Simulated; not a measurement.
# AlH₃+ (doublet): one geometry, many settings

Aim: run AlH₃+ (doublet) at one geometry under a spread of methods and options, and see what each costs and gives.

Method: the settings change from run to run; program: unnamed code, Gaussian basis.

18 further runs of the same task are left out: 9 for a known fault of the program, 5 that didn't finish, 4 set aside as unsound or not needed.

## 1. The system

The geometry is a PBE0/def2-TZVP stationary point (not a proven minimum).

4 atoms, charge 1, spin multiplicity 2.

Atoms are counted from 1 here; the program's logs count them from 0.

Bond lengths: Al1–H2 1.560 Å, Al1–H3 1.560 Å. Angles: H2–Al1–H3 167.6°.

## 2. CCSDT on UHF/6-31G

File in.yaml:

```yaml
crystal:
  periodic: [false, false, false]
  atoms:
    - {symbol: Al, position_ang: [0.000000, 0.057143, 0.000000]}
    - {symbol: H, position_ang: [0.000000, 0.226182, -1.551199]}
    - {symbol: H, position_ang: [0.000000, 0.226189, 1.551197]}
    - {symbol: H, position_ang: [0.000000, -1.982029, 0.000004]}
basis:
  gaussian: {orbitals: 6-31G}
total_charge: 1
magnetization: {spin_polarized: true, initial_magnetization: 1}
correlation: {method: ccsdt, electrons: valence}
accuracy: high
```

On the command line:

```sh
$ dft run in.yaml --threads 1 --pin off --events-out ev --progress --plain --max-ram 2393MiB
```

Log, shortened:

```text
Functional definition: HF
  name "HF"
  cite "Fock, Z. Phys. 61, 126 (1930) doi:10.1007/BF01340294"
  parent pbe
[...]
414 factors; integrals over basis functions are off by at most 3.0e-9 eV
[...]
mean field -6618.96342894 eV, -243.2424195191 hartree, gradient 1.2e-8 eV, S^2 0.753241; 0 other end points of the search recorded, 0 dependent functions left out
5 core orbitals not correlated: weight in the atoms' cores, before any rotation towards them, 1.000 or more for the frozen orbitals, at most 0.000 for the correlated occupied ones
reference -6618.96342894 eV, -243.2424195191 hartree; 3, 2 occupied and 11, 12 virtual orbitals, 414 factors
second order -0.82602066 eV of doubles, -0.00000000 eV of singles
cycle   1  -1.06870673 eV  change   -2.4e-1 eV  update   4.7e-2
[...]
cycle  24  -1.24779719 eV  change   3.6e-10 eV  update  3.5e-10
Total energy: -6620.21122613 eV, -243.2882752201 hartree
```

Wall time 2.5 s (1 thread of Intel Xeon at 2.50GHz, shared host).

From the report: ⟨S²⟩ of the determinant 0.753 (pure doublet: 0.75); correlation -1.2478 eV; T1 0.016; largest double amplitude 0.06.

## 3. CASSCF(1,2)/STO-3G

Edit in.yaml of step 2 so:

```diff
@@ -8,6 +8,5 @@
 basis:
-  gaussian: {orbitals: 6-31G}
+  gaussian: {orbitals: STO-3G}
 total_charge: 1
-magnetization: {spin_polarized: true, initial_magnetization: 1}
-correlation: {method: ccsdt, electrons: valence}
-accuracy: high
+magnetization: {spin_polarized: false, initial_magnetization: 1}
+correlation: {active_space: {window: {electrons: 1, orbitals: 2}, states: [{multiplicity: 2, weights: [1, 0.5]}], root: 0}}
```

Same command.

Log:

```text
Functional definition: HF
  name "HF"
  cite "Fock, Z. Phys. 61, 126 (1930) doi:10.1007/BF01340294"
  parent pbe
  exchange = exact_x
  correlation = 0
182 factors; integrals over basis functions are off by at most 2.5e-8 eV
mean field evaluation 1: about -6541.9260 eV, gradient 1.0e1 eV
mean field evaluation 2: about -6541.9178 eV, gradient 1.0e1 eV
mean field evaluation 4: about -6542.7629 eV, gradient 4.0e-1 eV
mean field evaluation 8: about -6542.7626 eV, gradient 6.0e-5 eV
mean field -6542.76263634 eV, -240.4420920418 hartree, gradient 3.4e-7 eV, S^2 0.750000; 0 other end points of the search recorded, 0 dependent functions left out
reference -6542.76263634 eV, -240.4420920418 hartree; 8, 7 occupied and 4, 5 virtual orbitals, 182 factors
state -6542.46093705 eV, -240.4310047971 hartree
state -6529.95194618 eV, -239.9713078617 hartree
Total energy: -6542.46093705 eV, -240.4310047971 hartree
```

It took 0.21 s on 1 thread of Intel Xeon at 2.50GHz, shared host.

From the report: 2 determinants; active occupations (of the averaged states) 0.67, 0.33.

## 4. NEVPT2(5,8)/6-31G*

Edit in.yaml of step 3 so:

```diff
@@ -8,5 +8,5 @@
 basis:
-  gaussian: {orbitals: STO-3G}
+  gaussian: {orbitals: "6-31G*"}
 total_charge: 1
 magnetization: {spin_polarized: false, initial_magnetization: 1}
-correlation: {active_space: {window: {electrons: 1, orbitals: 2}, states: [{multiplicity: 2, weights: [1, 0.5]}], root: 0}}
+correlation: {method: sc_nevpt2, electrons: valence, active_space: {window: {electrons: 5, orbitals: 8}}}
```

The command is unchanged.

Log:

```text
Functional definition: HF
  name "HF"
  cite "Fock, Z. Phys. 61, 126 (1930) doi:10.1007/BF01340294"
  parent pbe
  exchange = exact_x
  correlation = 0
261 factors; integrals over basis functions are off by at most 6.3e-4 eV
mean field evaluation 1: about -6618.6166 eV, gradient 8.1e0 eV
mean field evaluation 2: about -6618.6193 eV, gradient 8.1e0 eV
mean field evaluation 4: about -6619.4858 eV, gradient 5.9e-1 eV
mean field evaluation 8: about -6619.4878 eV, gradient 2.6e-4 eV
mean field -6619.48782235 eV, -243.2616906215 hartree, gradient 1.4e-6 eV, S^2 0.750000; 0 other end points of the search recorded, 0 dependent functions left out
reference -6619.48782235 eV, -243.2616906215 hartree; 8, 7 occupied and 17, 18 virtual orbitals, 261 factors
state -6620.65713990 eV, -243.3046622487 hartree
state -6620.65713990 eV, -243.3046622487 hartree; corrected -6620.87915015 eV, -243.3128209751 hartree
Total energy: -6620.87915015 eV, -243.3128209751 hartree
```

Run time: 17 s. Hardware: 1 thread of Intel Xeon at 2.50GHz, shared host.

From the report: 1,568 determinants; active occupations 1.97, 1.96, 1.00, 0.04, 0.02, 0.01, 0.00, 0.00.

## 5. HF/6-31++G**

File in.yaml:

```yaml
crystal:
  periodic: [false, false, false]
  atoms:
    - {symbol: Al, position_ang: [0.000000, 0.057143, 0.000000]}
    - {symbol: H, position_ang: [0.000000, 0.226182, -1.551199]}
    - {symbol: H, position_ang: [0.000000, 0.226189, 1.551197]}
    - {symbol: H, position_ang: [0.000000, -1.982029, 0.000004]}
basis:
  gaussian: {orbitals: "6-31++G**"}
total_charge: 1
magnetization: {spin_polarized: true, initial_magnetization: 1}
hamiltonian: {xc: hf}
accuracy: high
output: {orbitals: {seedname: orbitals}}
```

Launched as before.

Log:

```text
Functional definition: HF
  name "HF"
  cite "Fock, Z. Phys. 61, 126 (1930) doi:10.1007/BF01340294"
  parent pbe
  exchange = exact_x
  correlation = 0
752 factors; integrals over basis functions are off by at most 3.5e-9 eV
mean field evaluation 1: about -6618.6741 eV, gradient 7.2e0 eV
mean field evaluation 2: about -6618.6752 eV, gradient 7.2e0 eV
mean field evaluation 4: about -6619.5994 eV, gradient 6.8e-1 eV
mean field evaluation 8: about -6619.6116 eV, gradient 2.7e-2 eV
mean field -6619.61163866 eV, -243.2662407869 hartree, gradient 7.1e-8 eV, S^2 0.752829; 0 other end points of the search recorded, 0 dependent functions left out
reference -6619.61163866 eV, -243.2662407869 hartree; 8, 7 occupied and 33, 34 virtual orbitals, 752 factors
Total energy: -6619.61163866 eV, -243.2662407869 hartree
```

Wall time 1.1 s (1 thread of Intel Xeon at 2.50GHz, shared host).

From the report: ⟨S²⟩ of the determinant 0.753 (pure doublet: 0.75).

## 6. The runs in one table

| level | correlated | functions | energy (eV) | time |
| --- | --- | --- | --- | --- |
| CCSDT on UHF/6-31G | valence | 19 | -6620.2112 | 2.5 s |
| CASSCF(1,2)/STO-3G (lowest root of an average) |  | 12 | -6542.4609 | 0.21 s |
| NEVPT2(5,8)/6-31G* | valence | 25 | -6620.8792 | 17 s |
| HF/6-31++G** |  | 41 | -6619.6116 | 1.1 s |

## 7. What came out

```
quantity                                                   value
    runs                                                       4
quickest  CASSCF(1,2)/STO-3G (lowest root of an average), 0.21 s
 slowest                                NEVPT2(5,8)/6-31G*, 17 s
```

In words: Total energies in different bases, with other cores or another treatment of relativity can't be set against each other. NEVPT2(5,8)/6-31G* took 79 times as long as CASSCF(1,2)/STO-3G (lowest root of an average); the jobs differ in more than the method.
